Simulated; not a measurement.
# AlB₂H₅: one molecule under many settings

How do the results and run time of AlB₂H₅ respond when the settings are drawn wide?

Program: an electronic-structure code, Gaussian basis. Level of theory: the settings change from run to run. These are calculated values, not measurements.

## Step 1: The relaxed structure

The geometry comes from an earlier relaxation with PBE0-D4 in a triple-zeta def2 set; it is a stationary point, not always the lowest conformer.

8 atoms, charge 0, spin multiplicity 1.

Atoms are counted from 1 here; the program's logs count them from 0.

Bond lengths: B1–B2 1.526 Å, B1–Al3 2.153 Å, B1–H4 1.232 Å, B1–H5 1.198 Å, B2–Al3 2.347 Å, B2–H6 1.182 Å, Al3–H7 1.592 Å, Al3–H8 1.582 Å. Angles: B2–B1–Al3 77.2°, B2–B1–H4 121.1°, B2–B1–H5 120.9°, Al3–B1–H4 69.1°, Al3–B1–H5 114.8°, H4–B1–H5 116.9°, B1–B2–Al3 63.5°, B1–B2–H6 176.9°, Al3–B2–H6 117.9°, B1–Al3–B2 39.4°, B1–Al3–H7 117.3°, B1–Al3–H8 117.6°, B2–Al3–H7 92.4°, B2–Al3–H8 144.1°, H7–Al3–H8 121.9°.

Geometry (Å):

```xyz
8
AlB2H5
B    -0.91032    0.59677   -0.30339
B     0.47035    1.12170   -0.68841
Al    0.41320   -0.88017    0.53571
H    -1.26796   -0.54083   -0.61438
H    -1.58754    1.17774    0.49577
H     1.52753    1.58033   -0.95127
H     1.43671   -1.59172   -0.45490
H     0.01024   -1.52093    1.92507
```

## Step 2: wB97M-V/def2-SVPD

Set apart from the defaults: multiplicity 3, atoms shaken by 0.15 Å.

Contents of in.yaml:

```yaml
crystal:
  periodic: [false, false, false]
  atoms:
    - {symbol: B, position_ang: [-0.834792, 0.705959, -0.082970]}
    - {symbol: B, position_ang: [0.697481, 1.317976, -0.577442]}
    - {symbol: Al, position_ang: [0.381826, -0.744845, 0.529044]}
    - {symbol: H, position_ang: [-1.166200, -0.483384, -0.726350]}
    - {symbol: H, position_ang: [-1.656264, 1.074434, 0.683672]}
    - {symbol: H, position_ang: [1.477579, 1.330884, -0.737799]}
    - {symbol: H, position_ang: [1.321173, -1.628859, -0.493402]}
    - {symbol: H, position_ang: [-0.253471, -1.502268, 1.965161]}
basis:
  gaussian: {orbitals: def2-SVPD}
magnetization: {spin_polarized: true, initial_magnetization: 2}
hamiltonian: {xc: {name: wB97M-V}}
output: {forces: true}
```

Command:

```sh
$ dft run in.yaml --threads 2 --pin off --events-out ev --progress --plain --max-ram 4352MiB
```

Log, cut to the lines that bear on the results:

```text
Functional definition: wB97M-V
  name "wB97M-V"
  cite "Mardirossian & Head-Gordon, J. Chem. Phys. 144, 214110 (2016) doi:10.1063/1.4952647"
  cite "Becke, J. Chem. Phys. 107, 8554 (1997) doi:10.1063/1.475007"
  cite "Vydrov & Van Voorhis, J. Chem. Phys. 133, 244103 (2010) doi:10.1063/1.3521275"
  # Of w^i u^j: cxij and so on, Table III.
[...]
  gx(w, u) = 1 - cx + cx01*u + cx10*w
  gss(w, u) = css00 + css04*u^4 + css10*w + css20*w^2 + css43*w^4*u^3
  gos(w, u) = cos00 + cos10*w + (cos20 + cos21*u)*w^2 + (cos60 + cos61*u)*w^6
[...]
      + integral(e_c_pw_mod_opposite_spin*gos(b97_w_opposite, b97_u_opposite)) + vv10(b, c)
876 factors; their error is unknown
399 factors; integrals over basis functions are off by at most 1.0e-5 eV
[...]
mean field -8016.66527333 eV, -294.6070149039 hartree, gradient 4.7e-5 eV, S^2 2.004831; 2 other end points of the search recorded, 0 dependent functions left out
[...]
reference -8016.66534287 eV, -294.6070174595 hartree; 15, 13 occupied and 89, 91 virtual orbitals, 876 factors
Total energy: -8016.66534287 eV, -294.6070174595 hartree
Atom 0 at    -0.834792     0.705959    -0.082970 Å, force     0.226329     0.595225    -2.147939 eV/Å
Atom 1 at     0.697481     1.317976    -0.577442 Å, force   -31.001249    -1.243699     7.802746 eV/Å
Atom 2 at     0.381826    -0.744845     0.529044 Å, force     0.511937    -3.114072     0.035630 eV/Å
Atom 3 at    -1.166200    -0.483384    -0.726350 Å, force     0.623597     1.065309     1.446824 eV/Å
Atom 4 at    -1.656264     1.074434     0.683672 Å, force    -0.360535     0.389155    -0.059900 eV/Å
Atom 5 at     1.477579     1.330884    -0.737799 Å, force    29.636822     0.809192    -6.668051 eV/Å
Atom 6 at     1.321173    -1.628859    -0.493402 Å, force    -0.279909     0.500723     0.684403 eV/Å
Atom 7 at    -0.253471    -1.502268     1.965161 Å, force     0.643008     0.998167    -1.093713 eV/Å
Dipole moment:     0.045643     0.018950     0.000505 e Å
```

It took 17 s on 2 threads of Arm Neoverse V1, shared host; peak memory 0.39 GiB.

Largest force 31.992 eV/Å, dipole 0.24 D, ⟨S²⟩ 2.005.

## Step 3: HSE06/def2-SVP

Set apart from the defaults: a point charge of 1.00 e beside it, D4 dispersion, the search for lower states set to full.

Contents of in.yaml:

```yaml
crystal:
  periodic: [false, false, false]
  atoms:
    - {symbol: B, position_ang: [-0.910322, 0.596770, -0.303386]}
    - {symbol: B, position_ang: [0.470348, 1.121704, -0.688409]}
    - {symbol: Al, position_ang: [0.413197, -0.880168, 0.535714]}
    - {symbol: H, position_ang: [-1.267963, -0.540830, -0.614385]}
    - {symbol: H, position_ang: [-1.587543, 1.177742, 0.495767]}
    - {symbol: H, position_ang: [1.527531, 1.580332, -0.951270]}
    - {symbol: H, position_ang: [1.436710, -1.591716, -0.454902]}
    - {symbol: H, position_ang: [0.010241, -1.520934, 1.925074]}
basis:
  gaussian: {orbitals: def2-SVP, point_charges: [{charge: 1.00, position_ang: [4.589, 0.835, 0.211]}]}
hamiltonian: {xc: {name: HSE06}, dispersion: d4}
scf: {lower_state_search: full}
```

Launched as before.

Log, cut to the lines that bear on the results:

```text
Functional definition: HSE06
  name "HSE06"
  cite "Heyd, Scuseria & Ernzerhof, J. Chem. Phys. 118, 8207 (2003) doi:10.1063/1.1564060"
  cite "Krukau, Vydrov, Izmaylov & Scuseria, J. Chem. Phys. 125, 224106 (2006) doi:10.1063/1.2404663"
  cite "Heyd & Scuseria, J. Chem. Phys. 120, 7274 (2004) doi:10.1063/1.1668634"
  cite "Ernzerhof & Perdew, J. Chem. Phys. 109, 3313 (1998) doi:10.1063/1.476928"
  cite "Perdew, Burke & Ernzerhof, Phys. Rev. Lett. 77, 3865 (1996) doi:10.1103/PhysRevLett.77.3865"
  parent pbe
[...]
  # The whole range is PBE's own exchange, as in plane waves. The composition of these papers is wPBEh.
[...]
824 factors; their error is unknown
77 factors; integrals over basis functions are off by at most 5.9e-7 eV
[...]
mean field -8019.76427718 eV, -294.7209011950 hartree, gradient 4.5e-5 eV, S^2 0.000000; 0 other end points of the search recorded, 0 dependent functions left out
reference -8019.76431641 eV, -294.7209026365 hartree; 14, 14 occupied and 57, 57 virtual orbitals, 824 factors
Total energy: -8019.86051805 eV, -294.7244379815 hartree
```

Run time: 1.1 s. Hardware: 2 threads of Arm Neoverse V1, shared host.

## Step 4: SVWN5/def2-TZVPD

Set apart from the defaults: density fitting with def2-universal-jkfit, the search for lower states set to light.

Edit in.yaml of step 3 so:

```diff
@@ -12,4 +12,5 @@
 basis:
-  gaussian: {orbitals: def2-SVP, point_charges: [{charge: 1.00, position_ang: [4.589, 0.835, 0.211]}]}
-hamiltonian: {xc: {name: HSE06}, dispersion: d4}
-scf: {lower_state_search: full}
+  gaussian: {orbitals: def2-TZVPD, fitting: {mean_field: def2-universal-jkfit}}
+hamiltonian: {xc: {name: SVWN5}}
+scf: {lower_state_search: light}
+output: {forces: true}
```

Same command.

Log, cut to the lines that bear on the results:

```text
Functional definition: SVWN5
  name "SVWN5"
  cite "Dirac, Proc. Camb. Phil. Soc. 26, 376 (1930) doi:10.1017/S0305004100016108"
  cite "Slater, Phys. Rev. 81, 385 (1951) doi:10.1103/PhysRev.81.385"
  cite "Vosko, Wilk & Nusair, Can. J. Phys. 58, 1200 (1980) doi:10.1139/p80-159"
[...]
368 factors; integrals over basis functions are off by at most 7.3e-1 eV
[...]
mean field -7983.91231970 eV, -293.4033660589 hartree, gradient 5.9e-5 eV, S^2 0.000000; 0 other end points of the search recorded, 0 dependent functions left out
[...]
reference -7983.91237149 eV, -293.4033679620 hartree; 14, 14 occupied and 148, 148 virtual orbitals, 368 factors
Total energy: -7983.91237149 eV, -293.4033679620 hartree
Atom 0 at    -0.910322     0.596770    -0.303386 Å, force     0.511318    -0.050329    -0.091001 eV/Å
Atom 1 at     0.470348     1.121704    -0.688409 Å, force    -0.451024    -0.313441     0.154427 eV/Å
Atom 2 at     0.413197    -0.880168     0.535714 Å, force    -0.160680     0.349862    -0.173533 eV/Å
Atom 3 at    -1.267963    -0.540830    -0.614385 Å, force    -0.052040    -0.106004     0.008588 eV/Å
Atom 4 at    -1.587543     1.177742     0.495767 Å, force    -0.124384     0.103753     0.125039 eV/Å
Atom 5 at     1.527531     1.580332    -0.951270 Å, force     0.238548     0.089502    -0.040354 eV/Å
Atom 6 at     1.436710    -1.591716    -0.454902 Å, force     0.077427    -0.009115    -0.077715 eV/Å
Atom 7 at     0.010241    -1.520934     1.925074 Å, force    -0.039165    -0.064229     0.094550 eV/Å
Dipole moment:     0.158381     0.028623     0.068462 e Å
```

Wall time 1.2 s (2 threads of Arm Neoverse V1, shared host).

Largest force 0.571 eV/Å, dipole 0.84 D.

## Step 5: wB97/def2-SVP

This run has atoms shaken by 0.15 Å, a grid of angular degree 23.

Contents of in.yaml:

```yaml
crystal:
  periodic: [false, false, false]
  atoms:
    - {symbol: B, position_ang: [-0.804669, 0.733914, -0.345855]}
    - {symbol: B, position_ang: [0.602052, 1.199251, -0.779539]}
    - {symbol: Al, position_ang: [0.316793, -0.876428, 0.638595]}
    - {symbol: H, position_ang: [-1.424643, -0.513547, -0.680992]}
    - {symbol: H, position_ang: [-1.697024, 1.198712, 0.477147]}
    - {symbol: H, position_ang: [1.396934, 1.423407, -1.198740]}
    - {symbol: H, position_ang: [1.342939, -1.466780, -0.480880]}
    - {symbol: H, position_ang: [-0.144700, -1.517585, 1.831758]}
basis:
  gaussian: {orbitals: def2-SVP, final_grid: {core_spheres: 8, valence_spheres: 7, degree: 23}}
hamiltonian: {xc: {name: wB97}}
output: {forces: true}
```

Launched as before.

Log, cut to the lines that bear on the results:

```text
Functional definition: wB97
  name "wB97"
  cite "Chai & Head-Gordon, J. Chem. Phys. 128, 084106 (2008) doi:10.1063/1.2834918"
  cite "Becke, J. Chem. Phys. 107, 8554 (1997) doi:10.1063/1.475007"
[...]
  # The coefficients of nought are those of the uniform gas.
[...]
      + integral(e_c_pw_opposite_spin*poly(b97_u_opposite, 1, cos1, cos2, cos3, cos4))
791 factors; their error is unknown
282 factors; integrals over basis functions are off by at most 2.5e-5 eV
[...]
mean field -8022.24677204 eV, -294.8121311985 hartree, gradient 3.6e-5 eV, S^2 0.000000; 0 other end points of the search recorded, 0 dependent functions left out
[...]
reference -8022.24676193 eV, -294.8121308266 hartree; 14, 14 occupied and 57, 57 virtual orbitals, 791 factors
Total energy: -8022.24676193 eV, -294.8121308266 hartree
Atom 0 at    -0.804669     0.733914    -0.345855 Å, force    -2.832060    -1.215066     1.239791 eV/Å
Atom 1 at     0.602052     1.199251    -0.779539 Å, force   -12.600351    -4.329429     5.975023 eV/Å
Atom 2 at     0.316793    -0.876428     0.638595 Å, force     0.854490     1.606298    -3.750680 eV/Å
Atom 3 at    -1.424643    -0.513547    -0.680992 Å, force     1.802804     1.704368     0.493262 eV/Å
Atom 4 at    -1.697024     1.198712     0.477147 Å, force     1.395221    -0.091151    -1.007088 eV/Å
Atom 5 at     1.396934     1.423407    -1.198740 Å, force    12.265754     3.615824    -5.821165 eV/Å
Atom 6 at     1.342939    -1.466780    -0.480880 Å, force    -0.089645    -0.159470     0.535243 eV/Å
Atom 7 at    -0.144700    -1.517585     1.831758 Å, force    -0.796212    -1.131374     2.335614 eV/Å
Dipole moment:     0.284344     0.058836     0.205979 e Å
```

It took 1.1 s on 2 threads of Arm Neoverse V1, shared host.

Largest force 14.602 eV/Å, dipole 1.71 D.

## Step 6: CCSDT/def2-SVP

Options: a grid of angular degree 47, correlated electrons set to outside_noble_gas.

Contents of in.yaml:

```yaml
crystal:
  periodic: [false, false, false]
  atoms:
    - {symbol: B, position_ang: [-0.910322, 0.596770, -0.303386]}
    - {symbol: B, position_ang: [0.470348, 1.121704, -0.688409]}
    - {symbol: Al, position_ang: [0.413197, -0.880168, 0.535714]}
    - {symbol: H, position_ang: [-1.267963, -0.540830, -0.614385]}
    - {symbol: H, position_ang: [-1.587543, 1.177742, 0.495767]}
    - {symbol: H, position_ang: [1.527531, 1.580332, -0.951270]}
    - {symbol: H, position_ang: [1.436710, -1.591716, -0.454902]}
    - {symbol: H, position_ang: [0.010241, -1.520934, 1.925074]}
basis:
  gaussian: {orbitals: def2-SVP, final_grid: {core_spheres: 20, valence_spheres: 16, degree: 47}}
hamiltonian: {xc: {name: HF}}
correlation: {method: ccsdt, electrons: outside_noble_gas}
```

Same command.

Log, cut to the lines that bear on the results:

```text
Functional definition: HF
  name "HF"
  cite "Fock, Z. Phys. 61, 126 (1930) doi:10.1007/BF01340294"
  parent pbe
[...]
1298 factors; integrals over basis functions are off by at most 2.2e-7 eV
[...]
mean field -7999.75435855 eV, -293.9855502486 hartree, gradient 1.8e-6 eV, S^2 0.000000; 0 other end points of the search recorded, 0 dependent functions left out
7 core orbitals not correlated: weight in the atoms' cores, before any rotation towards them, 1.000 or more for the frozen orbitals, at most 0.000 for the correlated occupied ones
reference -7999.75435855 eV, -293.9855502486 hartree; 7, 7 occupied and 57, 57 virtual orbitals, 1298 factors
second order -6.72634955 eV of doubles, -0.00000000 eV of singles
cycle   1  -7.64235827 eV  change   -9.2e-1 eV  update   9.1e-2
[...]
cycle  17  -8.31608606 eV  change    1.5e-6 eV  update   5.5e-7
Total energy: -8008.07044462 eV, -294.2911607746 hartree
```

It took 62 s on 2 threads of Arm Neoverse V1, shared host; peak memory 0.94 GiB.

T1 0.016.

## Step 7: r2SCAN50/6-31G

This run has multiplicity 3, D3(BJ) with three-body dispersion, relativity set to scalar.

Edit in.yaml of step 6 so:

```diff
@@ -12,4 +12,5 @@
 basis:
-  gaussian: {orbitals: def2-SVP, final_grid: {core_spheres: 20, valence_spheres: 16, degree: 47}}
-hamiltonian: {xc: {name: HF}}
-correlation: {method: ccsdt, electrons: outside_noble_gas}
+  gaussian: {orbitals: 6-31G}
+magnetization: {spin_polarized: true, initial_magnetization: 2}
+hamiltonian: {xc: {name: r2SCAN50}, dispersion: d3bjatm, pseudopotentials: {relativity: scalar}}
+output: {forces: true}
```

Same command.

Log, cut to the lines that bear on the results:

```text
Functional definition: r2SCAN50
  name "r2SCAN50"
  cite "Bursch, Neugebauer, Ehlert & Grimme, J. Chem. Phys. 156, 134105 (2022) doi:10.1063/5.0086040"
  cite "Furness, Kaplan, Ning, Perdew & Sun, J. Phys. Chem. Lett. 11, 8208 (2020) doi:10.1021/acs.jpclett.0c02405"
  cite "Furness, Kaplan, Ning, Perdew & Sun, J. Phys. Chem. Lett. 11, 9248 (2020) doi:10.1021/acs.jpclett.0c03077"
  parent r2scan
[...]
550 factors; integrals over basis functions are off by at most 2.1e-4 eV
[...]
mean field -8033.81931367 eV, -295.2374142592 hartree, gradient 9.1e-6 eV, S^2 2.011522; 2 other end points of the search recorded, 0 dependent functions left out
[...]
reference -8033.81932224 eV, -295.2374145740 hartree; 15, 13 occupied and 26, 28 virtual orbitals, 550 factors
Total energy: -8033.86511428 eV, -295.2390974005 hartree
Relativity: scalar
Atom 0 at    -0.910322     0.596770    -0.303386 Å, force    -2.430881     0.066850     1.404830 eV/Å
Atom 1 at     0.470348     1.121704    -0.688409 Å, force     3.181583     1.212079    -0.748366 eV/Å
Atom 2 at     0.413197    -0.880168     0.535714 Å, force     0.417385    -1.020218    -1.007040 eV/Å
Atom 3 at    -1.267963    -0.540830    -0.614385 Å, force    -0.091379    -0.439639     0.515798 eV/Å
Atom 4 at    -1.587543     1.177742     0.495767 Å, force    -0.605739    -0.157906    -0.627105 eV/Å
Atom 5 at     1.527531     1.580332    -0.951270 Å, force    -0.312898     0.099224     0.115048 eV/Å
Atom 6 at     1.436710    -1.591716    -0.454902 Å, force    -0.060257    -0.149237     0.132898 eV/Å
Atom 7 at     0.010241    -1.520934     1.925074 Å, force    -0.097814     0.388846     0.213938 eV/Å
Dipole moment:     0.068900    -0.129424     0.178590 e Å
```

Run time: 3.5 s. Hardware: 2 threads of Arm Neoverse V1, shared host.

Largest force 3.486 eV/Å, dipole 1.11 D, ⟨S²⟩ 2.012.

## Step 8: HF/def2-TZVPD

This run has multiplicity 3, high accuracy.

Edit in.yaml of step 7 so:

```diff
@@ -12,5 +12,6 @@
 basis:
-  gaussian: {orbitals: 6-31G}
+  gaussian: {orbitals: def2-TZVPD}
 magnetization: {spin_polarized: true, initial_magnetization: 2}
-hamiltonian: {xc: {name: r2SCAN50}, dispersion: d3bjatm, pseudopotentials: {relativity: scalar}}
+hamiltonian: {xc: {name: HF}}
+accuracy: high
 output: {forces: true}
```

Launched as before.

Log, cut to the lines that bear on the results:

```text
Functional definition: HF
  name "HF"
  cite "Fock, Z. Phys. 61, 126 (1930) doi:10.1007/BF01340294"
  parent pbe
[...]
2716 factors; integrals over basis functions are off by at most 3.4e-9 eV
[...]
mean field -8001.72638929 eV, -294.0580210416 hartree, gradient 4.3e-8 eV, S^2 2.022091; 1 other end points of the search recorded, 0 dependent functions left out
[...]
reference -8001.72638929 eV, -294.0580210416 hartree; 15, 13 occupied and 147, 149 virtual orbitals, 2716 factors
Total energy: -8001.72638929 eV, -294.0580210416 hartree
Atom 0 at    -0.910322     0.596770    -0.303386 Å, force    -2.432566     0.036495     1.461596 eV/Å
Atom 1 at     0.470348     1.121704    -0.688409 Å, force     3.217068     1.284057    -0.837090 eV/Å
Atom 2 at     0.413197    -0.880168     0.535714 Å, force     0.368198    -1.174744    -1.071480 eV/Å
Atom 3 at    -1.267963    -0.540830    -0.614385 Å, force    -0.010183    -0.445102     0.519172 eV/Å
Atom 4 at    -1.587543     1.177742     0.495767 Å, force    -0.657890    -0.158286    -0.519101 eV/Å
Atom 5 at     1.527531     1.580332    -0.951270 Å, force    -0.292367     0.047494     0.083565 eV/Å
Atom 6 at     1.436710    -1.591716    -0.454902 Å, force    -0.161662    -0.050754     0.394863 eV/Å
Atom 7 at     0.010241    -1.520934     1.925074 Å, force    -0.030596     0.460841    -0.031524 eV/Å
Dipole moment:    -0.006834    -0.115587     0.128113 e Å
```

Run time: 15 s. Hardware: 2 threads of Arm Neoverse V1, shared host; peak memory 0.67 GiB.

Largest force 3.564 eV/Å, dipole 0.83 D, ⟨S²⟩ 2.022.

## Step 9: wB97/6-31G

Edit in.yaml of step 8 so:

```diff
@@ -12,6 +12,3 @@
 basis:
-  gaussian: {orbitals: def2-TZVPD}
-magnetization: {spin_polarized: true, initial_magnetization: 2}
-hamiltonian: {xc: {name: HF}}
-accuracy: high
-output: {forces: true}
+  gaussian: {orbitals: 6-31G}
+hamiltonian: {xc: {name: wB97}}
```

The command is unchanged.

Log, cut to the lines that bear on the results:

```text
Functional definition: wB97
  name "wB97"
  cite "Chai & Head-Gordon, J. Chem. Phys. 128, 084106 (2008) doi:10.1063/1.2834918"
  cite "Becke, J. Chem. Phys. 107, 8554 (1997) doi:10.1063/1.475007"
[...]
  # The coefficients of nought are those of the uniform gas.
[...]
      + integral(e_c_pw_opposite_spin*poly(b97_u_opposite, 1, cos1, cos2, cos3, cos4))
550 factors; integrals over basis functions are off by at most 2.1e-4 eV
268 factors; integrals over basis functions are off by at most 1.5e-5 eV
[...]
mean field -8026.30758935 eV, -294.9613634818 hartree, gradient 2.5e-5 eV, S^2 0.000000; 0 other end points of the search recorded, 0 dependent functions left out
reference -8026.30757834 eV, -294.9613630772 hartree; 14, 14 occupied and 27, 27 virtual orbitals, 550 factors
Total energy: -8026.30757834 eV, -294.9613630772 hartree
```

Wall time 1.6 s (2 threads of Arm Neoverse V1, shared host).

## Step 10: PBEsol/cc-pVDZ

Options: multiplicity 3.

Edit in.yaml of step 9 so:

```diff
@@ -12,3 +12,4 @@
 basis:
-  gaussian: {orbitals: 6-31G}
-hamiltonian: {xc: {name: wB97}}
+  gaussian: {orbitals: cc-pVDZ}
+magnetization: {spin_polarized: true, initial_magnetization: 2}
+hamiltonian: {xc: {name: PBEsol}}
```

Same command.

Log:

```text
Functional definition: PBEsol
  name "PBEsol"
  cite "Perdew et al., Phys. Rev. Lett. 100, 136406 (2008) doi:10.1103/PhysRevLett.100.136406"
  cite "Perdew, Burke & Ernzerhof, Phys. Rev. Lett. 77, 3865 (1996) doi:10.1103/PhysRevLett.77.3865"
  parent pbesol
  exchange = pbesol_x
  correlation = pbesol_c
851 factors; their error is unknown
mean field evaluation 1: about -7993.9697 eV, gradient 2.3e1 eV
mean field evaluation 2: about -7980.5152 eV, gradient 4.3e1 eV
mean field evaluation 4: about -7998.2587 eV, gradient 5.7e0 eV
mean field evaluation 8: about -7998.5716 eV, gradient 1.3e-1 eV
mean field evaluation 16: about -7998.5255 eV, gradient 2.0e-4 eV
mean field evaluation 32: about -7997.4425 eV, gradient 2.3e0 eV
mean field -7998.52554374 eV, -293.9403921371 hartree, gradient 5.7e-5 eV, S^2 2.005285; 5 other end points of the search recorded, 0 dependent functions left out
reference -7998.52558760 eV, -293.9403937488 hartree; 15, 13 occupied and 56, 58 virtual orbitals, 851 factors
Total energy: -7998.52558760 eV, -293.9403937488 hartree
```

Run time: 2.4 s. Hardware: 2 threads of Arm Neoverse V1, shared host.

⟨S²⟩ 2.005.

## Step 11: The runs in one table

```tsv
level	charge	multiplicity	geometry	functions	energy (eV)	time
wB97M-V/def2-SVPD	0	3	shaken	104	-8016.665	17 s
HSE06/def2-SVP	0	1	relaxed, point charge	71	-8019.861	1.1 s
SVWN5/def2-TZVPD	0	1	relaxed	162	-7983.912	1.2 s
wB97/def2-SVP	0	1	shaken	71	-8022.247	1.1 s
CCSDT/def2-SVP	0	1	relaxed	71	-8008.070	62 s
r2SCAN50/6-31G	0	3	relaxed	41	-8033.865	3.5 s
HF/def2-TZVPD	0	3	relaxed	162	-8001.726	15 s
wB97/6-31G	0	1	relaxed	41	-8026.308	1.6 s
PBEsol/cc-pVDZ	0	3	relaxed	71	-7998.526	2.4 s
```

## Step 12: What came out

| quantity | value |
| --- | --- |
| runs | 9 |
| quickest | wB97/def2-SVP, 1.1 s |
| slowest | CCSDT/def2-SVP, 62 s |
| spread of total energies, same state and geometry | 42.4 eV |

Run time spans a factor of 59, from wB97/def2-SVP to CCSDT/def2-SVP. The jobs differ in tasks and options as well as level. Total energies at one charge and spin differ by 42 eV between levels, so only differences within one level mean anything. At the PBE0-D4/def2-TZVP geometry and in the same state, runs without warnings or point charges leave forces up to 0.57 eV/Å (SVWN5/def2-TZVPD), against 14.6 eV/Å where the atoms were moved.
